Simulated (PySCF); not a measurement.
# C5H8: NMR shifts and spin-spin couplings

Wanted: the NMR shifts and spin-spin couplings of C5H8 (`C#CC(C)C`), by calculation.

Programs: PySCF 2.14.0, with density-fitted response routines of our own. Each step states its level of theory. These are calculated values for one molecule in the gas phase, unless marked as measured. Atoms are numbered from 0 throughout.

**Experimental background.**

Pretsch, Buehlmann, Badertscher, Structure Determination of Organic Compounds, 4th ed. (2009) reports, for a solution: ¹³C shift of C1 against TMS 89.2 ppm; ¹³C shift of C0 against TMS 67.6 ppm; ¹³C shift of C2 against TMS 20.3 ppm; ¹³C shift of C3, C4 against TMS 22.8 ppm.

The runs below are set against these values where they give the same quantity.

### 1 Starting geometry

13 atoms, charge 0, multiplicity 1; geometry from: GFN2-xTB.

Bonds of the start (Å): C0–C1 1.20, C1–C2 1.45, C2–C3 1.53, C2–C4 1.53, C0–H5 1.05, C2–H6 1.10, C3–H7 1.09, C3–H8 1.09, C3–H9 1.09, C4–H10 1.09, C4–H11 1.09, C4–H12 1.09.

### 2 Shielding tensors: PBE0/pcSseg-1

What the job is given:

```
{"job": {"kind": "nmr", "xc": "PBE0", "basis": "pcSseg-1"}, "charge": 0, "multiplicity": 1}
C      2.166657    -1.129345    -0.475812
C      1.190847    -0.592281    -0.039026
C     -0.004814     0.061027     0.466155
C     -1.237872    -0.786850     0.142900
C     -0.128710     1.462457    -0.137681
H      3.025634    -1.601049    -0.849809
H      0.092160     0.149358     1.556028
H     -1.144778    -1.779441     0.577984
H     -1.349268    -0.893325    -0.934324
H     -2.133696    -0.314041     0.540377
H     -0.221961     1.398808    -1.219932
H      0.749910     2.059747     0.096591
H     -1.008498     1.965421     0.258819
```

With the program's defaults for keys left out, this is: GIAO PBE0/pcSseg-1 NMR shielding, non-relativistic, gas phase.

Standard output:

```text
coarse grid: 10392 points
cycle   1  E = -194.9323851589  dE =  4.519e-01  |g| = 4.071e-01  |ddm| = 3.161e+00
cycle   2  E = -194.9389330358  dE = -6.548e-03  |g| = 3.809e-01  |ddm| = 8.560e-01
cycle   3  E = -194.9766386670  dE = -3.771e-02  |g| = 3.007e-02  |ddm| = 3.616e-01
cycle   4  E = -194.9767304532  dE = -9.179e-05  |g| = 2.203e-02  |ddm| = 3.886e-02
cycle   5  E = -194.9768298239  dE = -9.937e-05  |g| = 9.668e-03  |ddm| = 2.136e-02
cycle   6  E = -194.9768523673  dE = -2.254e-05  |g| = 1.716e-03  |ddm| = 7.557e-03
cycle   7  E = -194.9768530936  dE = -7.264e-07  |g| = 2.200e-04  |ddm| = 1.835e-03
final grid: 99016 points
cycle   8  E = -195.0090661302  dE = -2.938e-05  |g| = 6.906e-03  |ddm| = 3.763e-02
cycle   9  E = -195.0090617936  dE =  4.337e-06  |g| = 8.079e-03  |ddm| = 1.291e-02
cycle  10  E = -195.0090778304  dE = -1.604e-05  |g| = 1.950e-03  |ddm| = 7.242e-03
cycle  11  E = -195.0090787572  dE = -9.268e-07  |g| = 2.677e-04  |ddm| = 1.410e-03
cycle  12  E = -195.0090787731  dE = -1.592e-08  |g| = 8.116e-05  |ddm| = 2.963e-04
cycle  13  E = -195.0090787748  dE = -1.672e-09  |g| = 1.167e-05  |ddm| = 9.814e-05
cycle  14  E = -195.0090787748  dE = -3.257e-11  |g| = 2.112e-06  |ddm| = 1.620e-05
converged SCF energy = -195.0090787748

GIAO shielding tensors (ppm)
atom      isotropic    diamagn.    paramagn.     s11        s22        s33       span
  0 C      112.347     257.771    -145.425     42.987     46.471    247.582    204.595
  1 C       92.283     264.580    -172.297    -15.101     -7.049    298.999    314.100
  2 C      163.945     241.538     -77.593    157.397    162.806    171.632     14.235
  3 C      161.481     246.586     -85.105    145.750    152.647    186.044     40.294
  4 C      161.482     246.583     -85.101    145.738    152.680    186.027     40.289
  5 H       30.249      34.345      -4.096     25.172     25.182     40.391     15.219
  6 H       29.192      28.811       0.382     25.668     26.995     34.915      9.247
  7 H       30.192      29.002       1.190     26.022     28.010     36.545     10.522
  8 H       30.579      29.700       0.879     27.600     28.834     35.303      7.703
  9 H       30.683      29.629       1.054     26.475     28.275     37.300     10.825
 10 H       30.580      29.700       0.881     27.600     28.836     35.306      7.706
 11 H       30.189      28.994       1.196     26.018     28.009     36.541     10.523
 12 H       30.680      29.625       1.056     26.474     28.270     37.297     10.823
```

It took 9.1 s on 1 thread, shared host.

Shifts follow as δ = σ(reference) − σ, with reference shieldings (ppm) from runs at the same level and on the same kind of geometry: ¹H TMS 31.72, ¹³C TMS 186.9. The references are single molecules in the gas phase. Atoms listed in one row are averaged.

| atoms | environment | σ (ppm) | δ (ppm) | δ scaled to CDCl3 | measured |
| --- | --- | --- | --- | --- | --- |
| C1 | alkyne carbon | 92.3 | 94.6 | 90.5 | 89.2 |
| C0 | terminal alkyne carbon | 112.3 | 74.6 | 70.9 | 67.6 |
| C3, C4 | methyl carbon | 161.5 | 25.4 | 22.9 | 22.8 |
| C2 | propargylic sp3 CH | 163.9 | 23.0 | 20.5 | 20.3 |
| H6 | hydrogen on a propargylic sp3 CH | 29.19 | 2.52 | 2.49 | – |
| H5 | hydrogen on a terminal alkyne carbon | 30.25 | 1.47 | 1.49 | – |
| H7, H8, H9, H10, H11, H12 | hydrogen on a methyl carbon | 30.48 | 1.23 | 1.27 | – |

The scaled column applies a straight-line fit of computed shieldings to shifts measured in CDCl3 (root-mean-square error 0.16 ppm for H, 1.9 ppm for C).

Sources of the measured values: solution, not stated per compound (mostly CDCl3 or CCl4); Pretsch, Buehlmann, Badertscher, Structure Determination of Organic Compounds, 4th ed. (2009), against TMS.

Charges from the same density, by scheme (e):

| atoms | Mulliken | IAO | Hirshfeld | ESP fit |
| --- | --- | --- | --- | --- |
| C0 | -0.40 | -0.27 | -0.13 | -0.38 |
| C1 | 0.29 | -0.02 | -0.03 | -0.20 |
| C2 | -0.35 | -0.11 | 0.00 | 0.59 |
| C3, C4 | -0.21 | -0.41 | -0.11 | -0.57 |

Mayer bond orders: C0–C1 2.55, C1–C2 0.97, C2–C3 1.03, C2–C4 1.03.

### 3 Indirect couplings: B3LYP/pcJ-1

The job, as its differences from that of step 2:

```diff
@@ -1,2 +1,2 @@
-{"job": {"kind": "nmr", "xc": "PBE0", "basis": "pcSseg-1"}, "charge": 0, "multiplicity": 1}
+{"job": {"kind": "j", "xc": "B3LYP", "basis": "pcJ-1"}, "charge": 0, "multiplicity": 1}
 C      2.166657    -1.129345    -0.475812
```

Method: B3LYP/pcJ-1 indirect spin-spin coupling, non-relativistic, gas phase.

Standard output:

```text
coarse grid: 10392 points
cycle   1  E = -195.1987224147  dE =  3.861e-01  |g| = 4.743e-01  |ddm| = 2.979e+00
cycle   2  E = -195.1942053493  dE =  4.517e-03  |g| = 4.895e-01  |ddm| = 8.291e-01
cycle   3  E = -195.2560519168  dE = -6.185e-02  |g| = 4.480e-02  |ddm| = 4.219e-01
cycle   4  E = -195.2560276835  dE =  2.423e-05  |g| = 4.455e-02  |ddm| = 6.009e-02
cycle   5  E = -195.2564776182  dE = -4.499e-04  |g| = 1.291e-02  |ddm| = 3.403e-02
cycle   6  E = -195.2565167149  dE = -3.910e-05  |g| = 2.326e-03  |ddm| = 9.788e-03
cycle   7  E = -195.2565180204  dE = -1.305e-06  |g| = 3.419e-04  |ddm| = 2.290e-03
final grid: 99016 points
cycle   8  E = -195.3007036575  dE = -9.305e-05  |g| = 5.707e-03  |ddm| = 2.696e-02
cycle   9  E = -195.3006995726  dE =  4.085e-06  |g| = 6.863e-03  |ddm| = 9.279e-03
cycle  10  E = -195.3007110381  dE = -1.147e-05  |g| = 1.606e-03  |ddm| = 5.616e-03
cycle  11  E = -195.3007114758  dE = -4.376e-07  |g| = 9.047e-04  |ddm| = 1.532e-03
cycle  12  E = -195.3007116684  dE = -1.926e-07  |g| = 1.282e-04  |ddm| = 5.809e-04
cycle  13  E = -195.3007116725  dE = -4.158e-09  |g| = 1.169e-05  |ddm| = 1.291e-04
cycle  14  E = -195.3007116726  dE = -2.933e-11  |g| = 3.028e-06  |ddm| = 1.357e-05
converged SCF energy = -195.3007116726

Indirect spin-spin couplings (Hz)
  i      j    bonds     total        FC       PSO       DSO        SD
  0 C    1 C    1    194.185   186.509     7.571     0.106         -
  0 C    2 C    2     11.943    12.234    -0.159    -0.132         -
  0 C    3 C    3      1.990     2.089    -0.032    -0.066         -
  0 C    4 C    3      1.990     2.088    -0.031    -0.066         -
  0 C    5 H    1    260.922   261.474    -0.984     0.432         -
  0 C    6 H    3      3.813     3.492     0.758    -0.437         -
  0 C    8 H    4     -0.187    -0.121     0.083    -0.149         -
  0 C    9 H    4      1.318     1.280     0.450    -0.412         -
  0 C   10 H    4     -0.188    -0.123     0.084    -0.150         -
  0 C   12 H    4      1.317     1.278     0.451    -0.412         -
  1 C    2 C    1     71.923    73.572    -1.895     0.247         -
  1 C    3 C    2     -2.596    -2.539    -0.082     0.024         -
  1 C    4 C    2     -2.599    -2.540    -0.082     0.024         -
  1 C    5 H    2     50.954    46.228     5.937    -1.211         -
  1 C    6 H    2     -9.807    -9.684    -0.077    -0.046         -
  1 C    7 H    3      2.759     2.709    -0.049     0.099         -
  1 C    8 H    3      3.260     3.216    -0.044     0.088         -
  1 C    9 H    3     12.347    12.316     0.451    -0.421         -
  1 C   10 H    3      3.231     3.187    -0.043     0.087         -
  1 C   11 H    3      2.779     2.729    -0.050     0.099         -
  1 C   12 H    3     12.342    12.312     0.451    -0.421         -
  2 C    3 C    1     34.073    34.051    -0.182     0.204         -
  2 C    4 C    1     34.067    34.045    -0.181     0.204         -
  2 C    5 H    3      3.328     3.271     0.535    -0.478         -
  2 C    6 H    1    137.668   136.003     0.647     1.018         -
  2 C    7 H    2     -3.344    -3.381     0.163    -0.126         -
  2 C    8 H    2     -4.226    -4.297     0.181    -0.110         -
  2 C    9 H    2     -2.839    -2.878     0.149    -0.110         -
  2 C   10 H    2     -4.227    -4.298     0.181    -0.110         -
  2 C   11 H    2     -3.342    -3.379     0.163    -0.126         -
  2 C   12 H    2     -2.849    -2.888     0.148    -0.109         -
  3 C    4 C    2     -0.166     0.030    -0.190    -0.006         -
  3 C    5 H    4     -2.110    -2.053     0.233    -0.289         -
  3 C    6 H    2     -4.182    -4.193     0.182    -0.171         -
  3 C    7 H    1    134.816   133.117     1.072     0.627         -
  3 C    8 H    1    135.863   134.173     1.034     0.656         -
  3 C    9 H    1    131.526   129.746     1.148     0.632         -
  3 C   10 H    3      3.253     3.263     0.004    -0.013         -
  3 C   11 H    3     10.983    11.025     0.426    -0.469         -
  3 C   12 H    3      2.429     2.435     0.011    -0.017         -
  4 C    5 H    4     -2.108    -2.052     0.233    -0.290         -
  4 C    6 H    2     -4.187    -4.198     0.181    -0.171         -
  4 C    7 H    3     10.979    11.021     0.427    -0.469         -
  4 C    8 H    3      3.229     3.239     0.005    -0.014         -
  4 C    9 H    3      2.446     2.451     0.011    -0.016         -
  4 C   10 H    1    135.890   134.200     1.034     0.656         -
  4 C   11 H    1    134.824   133.125     1.072     0.626         -
  4 C   12 H    1    131.541   129.761     1.148     0.632         -
  5 H    6 H    4     -3.414    -3.352     1.528    -1.589         -
  5 H    9 H    5     -0.461    -0.370     1.276    -1.368         -
  5 H   12 H    5     -0.458    -0.366     1.276    -1.368         -
  6 H    7 H    3      3.644     3.726     0.340    -0.422         -
  6 H    8 H    3     14.272    14.352     2.789    -2.868         -
  6 H    9 H    3      4.078     4.159     0.349    -0.430         -
  6 H   10 H    3     14.266    14.345     2.789    -2.868         -
  6 H   11 H    3      3.616     3.698     0.344    -0.426         -
  6 H   12 H    3      4.112     4.193     0.343    -0.424         -
  7 H    8 H    2    -13.830   -13.931     2.710    -2.609         -
  7 H    9 H    2    -13.198   -13.293     2.808    -2.714         -
  7 H   10 H    4     -0.280    -0.199     1.540    -1.621         -
  7 H   11 H    4      3.250     3.300     1.795    -1.845         -
  8 H    9 H    2    -12.962   -13.063     2.736    -2.635         -
  8 H   10 H    4     -0.228    -0.267    -1.203     1.242         -
  8 H   11 H    4     -0.286    -0.204     1.538    -1.619         -
  8 H   12 H    4     -0.366    -0.257     0.524    -0.634         -
  9 H   10 H    4     -0.365    -0.256     0.516    -0.625         -
  9 H   12 H    4     -0.157    -0.179    -1.164     1.185         -
 10 H   11 H    2    -13.824   -13.926     2.710    -2.609         -
 10 H   12 H    2    -12.945   -13.047     2.738    -2.636         -
 11 H   12 H    2    -13.205   -13.300     2.806    -2.712         -
```

Wall time 22 s (1 thread, shared host).

Couplings of 1 Hz or more, nine at most for each number of bonds, with means over like pairs (isotopes 13C, 1H):

```
  pair  bonds  J (Hz)  Fermi contact (Hz)
 C0–H5      1   260.9               261.5
 C0–C1      1   194.2               186.5
 C2–H6      1   137.7               136.0
 C3–H7      1   134.1               132.4
 C1–C2      1    71.9                73.6
 C2–C3      1    34.1                34.0
 C1–H5      2    51.0                46.2
 H7–H8      2   -13.3               -13.4
 C0–C2      2    11.9                12.2
 C1–H6      2    -9.8                -9.7
 C3–H6      2    -4.2                -4.2
 C2–H7      2    -3.5                -3.5
 C1–C3      2    -2.6                -2.5
 H6–H7      3     7.3                 7.4
 C1–H7      3     6.1                 6.1
C3–H10      3     5.6                 5.6
 C0–H6      3     3.8                 3.5
 C2–H5      3     3.3                 3.3
 C0–C3      3     2.0                 2.1
 H5–H6      4    -3.4                -3.4
 C3–H5      4    -2.1                -2.1
```

The spin-dipole term was not solved, so all couplings lack that part.

Shifts (PBE0/pcSseg-1, scaled to CDCl3) and these couplings together give the proton spectrum at 400 MHz below. H–H couplings in it are scaled by factors fitted to measured ones, so they differ from the table.

¹H NMR δ 2.49 (sept of d, J = 6.7, 3.4 Hz, 1H), 1.49 (d, J = 3.4 Hz, 1H), 1.27 (d, J = 6.7 Hz, 6H).

### 4 What came out

| quantity | value |
| --- | --- |
| ¹³C shifts against TMS (PBE0/pcSseg-1, means over atoms taken as alike) | 94.6, 74.6, 25.4, 23.0 ppm |
| ¹H shifts against TMS (PBE0/pcSseg-1, means over atoms taken as alike) | 2.52, 1.47, 1.23 ppm |
| measured, and computed on the same scale | C1 δ 89.2, 94.6; C0 δ 67.6, 74.6; C2 δ 20.3, 23.0; C3 δ 22.8, 25.4 ppm |
| largest coupling of the table (B3LYP/pcJ-1) | ¹J(C,H) C0–H5, 260.9 Hz |

What this shows: At PBE0/pcSseg-1: Shielding is most anisotropic at C1 (span 314 ppm, paramagnetic term -172 ppm). Against the measured ¹³C shifts the unscaled results are off by 4.4 ppm on average (signed mean +4.4, 4 signals). Vibration, temperature and solvent are missing from the calculation, and it holds one conformer, so part of the miss against the measured shifts is not the functional's. Of the pairs tabulated at B3LYP/pcJ-1, C0–H5 couples most strongly (260.9 Hz; Fermi contact 261.5 Hz).
